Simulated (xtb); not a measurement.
xtb input (GFN2-xTB):

```bash
xtb mol.xyz --gfn 2 --sp --chrg 0 --uhf 1
```
mol.xyz:
```
2

O     -0.00000000    -0.00000000    -0.10852476
H      0.00000000     0.00000000     0.86819804
```

Output:

```
-----------------------------------------------------------
     |                   =====================                   |
     |                           x T B                           |
     |                   =====================                   |
     |                         S. Grimme                         |
     |          Mulliken Center for Theoretical Chemistry        |
     |                    University of Bonn                     |
      -----------------------------------------------------------

   xtb is free software: you can redistribute it and/or modify it under
   the terms of the GNU Lesser General Public License as published by
   the Free Software Foundation, either version 3 of the License, or
   (at your option) any later version.

   xtb is distributed in the hope that it will be useful,
   but WITHOUT ANY WARRANTY; without even the implied warranty of
   MERCHANTABILITY or FITNESS FOR A PARTICULAR PURPOSE.  See the
   GNU Lesser General Public License for more details.

   Cite this work as:
   * C. Bannwarth, E. Caldeweyher, S. Ehlert, A. Hansen, P. Pracht,
     J. Seibert, S. Spicher, S. Grimme, WIREs Comput. Mol. Sci., 2020, 11,
     e01493. DOI: 10.1002/wcms.1493

   for GFN2-xTB:
   * C. Bannwarth, S. Ehlert and S. Grimme., J. Chem. Theory Comput., 2019,
     15, 1652-1671. DOI: 10.1021/acs.jctc.8b01176
   for GFN1-xTB:
   * S. Grimme, C. Bannwarth, P. Shushkov, J. Chem. Theory Comput., 2017,
     13, 1989-2009. DOI: 10.1021/acs.jctc.7b00118
   for GFN0-xTB:
   * P. Pracht, E. Caldeweyher, S. Ehlert, S. Grimme, ChemRxiv, 2019, preprint.
     DOI: 10.26434/chemrxiv.8326202.v1
   for GFN-FF:
   * S. Spicher and S. Grimme, Angew. Chem. Int. Ed., 2020, 59, 15665-15673.
     DOI: 10.1002/anie.202004239

   for ALPB and GBSA implicit solvation:
   * S. Ehlert, M. Stahn, S. Spicher, S. Grimme, J. Chem. Theory Comput.,
     2021, 17, 4250-4261. DOI: 10.1021/acs.jctc.1c00471

   for ddCOSMO and CPCM-X implicit solvation:
   * M. Stahn, S. Ehlert, S. Grimme, J. Phys. Chem. A,
     2023, XX, XXXX-XXXX. DOI: 10.1021/acs.jpca.3c04382

   for DFT-D4:
   * E. Caldeweyher, C. Bannwarth and S. Grimme, J. Chem. Phys., 2017,
     147, 034112. DOI: 10.1063/1.4993215
   * E. Caldeweyher, S. Ehlert, A. Hansen, H. Neugebauer, S. Spicher,
     C. Bannwarth and S. Grimme, J. Chem. Phys., 2019, 150, 154122.
     DOI: 10.1063/1.5090222
   * E. Caldeweyher, J.-M. Mewes, S. Ehlert and S. Grimme, Phys. Chem. Chem. Phys.
     2020, 22, 8499-8512. DOI: 10.1039/D0CP00502A

   for sTDA-xTB:
   * S. Grimme and C. Bannwarth, J. Chem. Phys., 2016, 145, 054103.
     DOI: 10.1063/1.4959605

   in the mass-spec context:
   * V. Asgeirsson, C. Bauer and S. Grimme, Chem. Sci., 2017, 8, 4879.
     DOI: 10.1039/c7sc00601b
   * J. Koopman and S. Grimme, ACS Omega 2019, 4, 12, 15120-15133.
     DOI: 10.1021/acsomega.9b02011

   for metadynamics refer to:
   * S. Grimme, J. Chem. Theory Comput., 2019, 155, 2847-2862
     DOI: 10.1021/acs.jctc.9b00143

   for SPH calculations refer to:
   * S. Spicher and S. Grimme, J. Chem. Theory Comput., 2021, 17, 1701-1714
     DOI: 10.1021/acs.jctc.0c01306

   for ONIOM refer to:
   * C. Plett, A. Katbashev, S. Ehlert, S. Grimme, M. Bursch,
     Phys. Chem. Chem. Phys., 2023, 25, 17860-17868. DOI: 10.1039/D3CP02178E

   for DIPRO refer to:
   * J. Kohn, N. Gildemeister, S. Grimme, D. Fazzi, A. Hansen,
     J. Chem. Phys., 2023, just accepted.

   for PTB refer to:
   * S. Grimme, M. Mueller, A. Hansen, J. Chem. Phys., 2023, 158, 124111.
     DOI: 10.1063/5.0137838

   with help from (in alphabetical order)
   P. Atkinson, C. Bannwarth, F. Bohle, G. Brandenburg, E. Caldeweyher
   M. Checinski, S. Dohm, S. Ehlert, S. Ehrlich, I. Gerasimov, C. Hölzer
   A. Katbashev, J. Kohn, J. Koopman, C. Lavigne, S. Lehtola, F. März, M. Müller,
   F. Musil, H. Neugebauer, J. Pisarek, C. Plett, P. Pracht, F. Pultar,
   J. Seibert, P. Shushkov, S. Spicher, M. Stahn, M. Steiner, T. Strunk,
   J. Stückrath, T. Rose, and J. Unsleber

   ID    Z sym.   atoms
    1    8 O      1
    2    1 H      2

           -------------------------------------------------
          |                Calculation Setup                |
           -------------------------------------------------

           -------------------------------------------------
          |                 G F N 2 - x T B                 |
           -------------------------------------------------

        Reference                      10.1021/acs.jctc.8b01176
      * Hamiltonian:
        H0-scaling (s, p, d)           1.850000    2.230000    2.230000
        zeta-weighting                 0.500000
      * Dispersion:
        s8                             2.700000
        a1                             0.520000
        a2                             5.000000
        s9                             5.000000
      * Repulsion:
        kExp                           1.500000    1.000000
        rExp                           1.000000
      * Coulomb:
        alpha                          2.000000
        third order                    shell-resolved
        anisotropic                    true
        a3                             3.000000
        a5                             4.000000
        cn-shift                       1.200000
        cn-exp                         4.000000
        max-rad                        5.000000

          ...................................................
          :                      SETUP                      :
          :.................................................:
          :  # basis functions                   5          :
          :  # atomic orbitals                   5          :
          :  # shells                            3          :
          :  # electrons                         7          :
          :  max. iterations                   250          :
          :  Hamiltonian                  GFN2-xTB          :
          :  restarted?                      false          :
          :  GBSA solvation                  false          :
          :  PC potential                    false          :
          :  electronic temp.          300.0000000     K    :
          :  accuracy                    1.0000000          :
          :  -> integral cutoff          0.2500000E+02      :
          :  -> integral neglect         0.1000000E-07      :
          :  -> SCF convergence          0.1000000E-05 Eh   :
          :  -> wf. convergence          0.1000000E-03 e    :
          :  Broyden damping             0.4000000          :
          :  net charge                          0          :
          :  unpaired electrons                  1          :
          ...................................................

 iter      E             dE          RMSdq      gap      omega  full diag
   1     -4.4424563 -0.444246E+01  0.375E+00   16.36       0.0  T
   2     -4.4424936 -0.372847E-04  0.226E+00   16.30       1.0  T
   3     -4.4425237 -0.301578E-04  0.909E-02   16.22       1.0  T
   4     -4.4425245 -0.813910E-06  0.184E-02   16.24       3.8  T
   5     -4.4425246 -0.568537E-07  0.925E-03   16.24       7.6  T
   6     -4.4425246 -0.191912E-07  0.583E-05   16.23    1212.0  T
   7     -4.4425246 -0.738076E-12  0.425E-06   16.23   16635.5  T

   *** convergence criteria satisfied after 7 iterations ***

         #    Occupation            Energy/Eh            Energy/eV
      -------------------------------------------------------------
         1        2.0000           -0.7053682             -19.1940
         2        2.0000           -0.5835764             -15.8799
         3        1.5000           -0.4985649             -13.5666
         4        1.5000           -0.4985649             -13.5666 (HOMO)
         5                          0.0979937               2.6665 (LUMO)
      -------------------------------------------------------------
                  HL-Gap            0.5965585 Eh           16.2332 eV
             Fermi-level           -0.3494252 Eh           -9.5083 eV

 SCC (total)                   0 d,  0 h,  0 min,  0.001 sec
 SCC setup                      ...        0 min,  0.000 sec (  6.427%)
 Dispersion                     ...        0 min,  0.000 sec (  2.025%)
 classical contributions        ...        0 min,  0.000 sec (  1.032%)
 integral evaluation            ...        0 min,  0.000 sec (  6.303%)
 iterations                     ...        0 min,  0.001 sec ( 68.635%)
 molecular gradient             ...        0 min,  0.000 sec (  8.108%)
 printout                       ...        0 min,  0.000 sec (  6.802%)

         :::::::::::::::::::::::::::::::::::::::::::::::::::::
         ::                     SUMMARY                     ::
         :::::::::::::::::::::::::::::::::::::::::::::::::::::
         :: total energy              -4.428232920875 Eh    ::
         :: gradient norm              0.015598274001 Eh/a0 ::
         :: HOMO-LUMO gap             16.233184023884 eV    ::
         ::.................................................::
         :: SCC energy                -4.442524618444 Eh    ::
         :: -> isotropic ES            0.014632960297 Eh    ::
         :: -> anisotropic ES         -0.001740092267 Eh    ::
         :: -> anisotropic XC         -0.000464546364 Eh    ::
         :: -> dispersion             -0.000052852559 Eh    ::
         :: repulsion energy           0.014291697569 Eh    ::
         :: add. restraining           0.000000000000 Eh    ::
         :: total charge              -0.000000000000 e     ::
         :::::::::::::::::::::::::::::::::::::::::::::::::::::

           -------------------------------------------------
          |                Property Printout                |
           -------------------------------------------------

    * Orbital Energies and Occupations

         #    Occupation            Energy/Eh            Energy/eV
      -------------------------------------------------------------
         1        2.0000           -0.7053682             -19.1940
         2        2.0000           -0.5835764             -15.8799
         3        1.5000           -0.4985649             -13.5666
         4        1.5000           -0.4985649             -13.5666 (HOMO)
         5                          0.0979937               2.6665 (LUMO)
      -------------------------------------------------------------
                  HL-Gap            0.5965585 Eh           16.2332 eV
             Fermi-level           -0.3494252 Eh           -9.5083 eV

     #   Z          covCN         q      C6AA      α(0)
     1   8 O        0.803    -0.331    20.366     6.049
     2   1 H        0.803     0.331     0.636     1.253

 Mol. C6AA /au·bohr⁶  :         28.059286
 Mol. C8AA /au·bohr⁸  :        528.911538
 Mol. α(0) /au        :          7.301890

Wiberg/Mayer (AO) data.
largest (>0.10) Wiberg bond orders for each atom

 ---------------------------------------------------------------------------
     #   Z sym  total        # sym  WBO       # sym  WBO       # sym  WBO
 ---------------------------------------------------------------------------
     1   8 O    0.891 --     2 H    0.891
     2   1 H    0.891 --     1 O    0.891
 ---------------------------------------------------------------------------

Topologies differ in total number of bonds
Writing topology from bond orders to xtbtopo.mol

molecular dipole:
                 x           y           z       tot (Debye)
 q only:        0.000       0.000       0.610
   full:       -0.000       0.000       0.819       2.082
molecular quadrupole (traceless):
                xx          xy          yy          xz          yz          zz
 q only:       -0.438       0.000      -0.438       0.000       0.000       0.876
  q+dip:       -0.575       0.000      -0.575       0.000      -0.000       1.151
Note: The following floating-point exceptions are signalling: IEEE_DENORMAL
normal termination of xtb
   full:       -0.500       0.000      -0.500       0.000      -0.000       1.000

           -------------------------------------------------
          | TOTAL ENERGY               -4.428232920875 Eh   |
          | GRADIENT NORM               0.015598274001 Eh/α |
          | HOMO-LUMO GAP              16.233184023884 eV   |
           -------------------------------------------------

------------------------------------------------------------------------
------------------------------------------------------------------------
 total:
 SCF:
```
